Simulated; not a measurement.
Rock-salt CaTe was calculated with PBE+SOC (PAW).

Run with plane-wave cutoff 520 eV, 10×10×10 k mesh, Fermi–Dirac smearing 0.01 eV, PAW data made under PBE.

Computed points:

```tsv
V (Å³/atom)	E − E_lowest (meV/atom)	P (GPa)
30.710	15.15	2.606
31.364	6.50	1.648
32.017	1.58	0.784
32.670	0.00	0.003
33.324	1.45	-0.703
33.977	5.64	-1.340
34.631	12.30	-1.915
```

Task: Estimate the bulk modulus from the pressures at 32.017 and 33.324 Å³/atom, and compare it with a fit to all energies.

Result: B = −V dP/dV. Between V = 32.017 and 33.324 Å³/atom, dP/dV = (-0.703 − (0.784))/(33.324 − 32.017) = -1.14 GPa per Å³/atom; at the midpoint 32.671 Å³/atom this gives B ≈ 37.2 GPa. The third-order Birch–Murnaghan fit gives V0 = 32.673 Å³/atom, B0 = 37.1 GPa, B′ = 4.1, which lies within 1 % of that estimate.

Measured, for comparison: bulk modulus 41.8 GPa (temperature not stated, not corrected to a static lattice; as tabulated in Roshan et al. (2021), arXiv:2110.13857); equilibrium volume per atom 31.98 Å³/atom (room temperature, not corrected to a static lattice; as tabulated in Lucero et al. (2012), arXiv:1111.4515). Computed (rounded) less measured: bulk modulus -11 %, equilibrium volume per atom +2.2 %.
